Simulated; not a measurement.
Lattice thermal conductivity of zinc blende ZnTe

Method: a three-phonon Boltzmann calculation with natural isotopes; r2SCAN; third-order constants from a 54-atom supercell out to 5.6 Å, harmonic mesh 6×6×6, k mesh 6×6×6, scattering mesh 15×15×15. Dynamical quadrupoles are not included, which affects long acoustic waves in this non-centrosymmetric crystal.

```tsv
T (K)	κ (W/m/K)	κ, relaxation time	coherences (mean)
100	71	70	0.11
150	45	44	0.11
200	33	32	0.097
250	26	26	0.089
300	22	21	0.082
400	17	16	0.074
500	13	13	0.069
600	11	11	0.067
800	8.5	8.2	0.066
1000	6.8	6.6	0.067
```

| Property | Result |
|---|---|
| mean free path below which half of κ is carried at 300 K | 290 nm |
| highest phonon frequency | 6.1 THz |
| exponent n of κ ∝ T⁻ⁿ above 300 K | 0.97 |

Computed at 300 K against measurement: lattice thermal conductivity 22 computed, 18 measured W/(m K) (+22 %; Cormac Toher, Corey Oses, Jose J. Plata et al., Physical Review Materials (2017), arXiv:1611.05714).  

Four-phonon, boundary and defect scattering are left out; adding them would lower the computed value.

Whether this phase is the stable one at each condition was not tested.
